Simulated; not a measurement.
Q: Si₂W (MoSi2 or CaC2 type, I4/mmm) is relaxed with the unnamed program at the r²SCAN level (PAW). What lattice parameters of the conventional cell result?

A: a = 3.211 Å, c = 7.805 Å.

Q: Give the free coordinates with the occupied sites.

A: In one choice of origin and axes:

| atom | site | symmetry | x | y | z |
|---|---|---|---|---|---|
| W | 2a | 4/mmm | 0.0000 | 0.0000 | 0.0000 |
| Si | 4e | 4mm | 0.0000 | 0.0000 | 0.3348 |

Q: Is it a metal or does it have a gap at this level?

A: No gap at this level.

Measured, for comparison: a (Å) 3.214 [temperature not stated; as given in Orest Pavlosiuk, Przemysław Wojciech Swatek, Jian-Ping Wang et al., Physical review. B. (2022), arXiv:2202.05362] against 3.211; c (Å) 7.831 [temperature not stated; as given in Orest Pavlosiuk, Przemysław Wojciech Swatek, Jian-Ping Wang et al., Physical review. B. (2022), arXiv:2202.05362] against 7.805. The calculation is for a static lattice.

The cell was relaxed with r²SCAN under the symmetry of its start; of distortions, only those at the zone centre were tested. No spin polarisation was allowed. Spin–orbit coupling is left out wherever it is not named.

Potentials: the later of the program's two PAW sets.
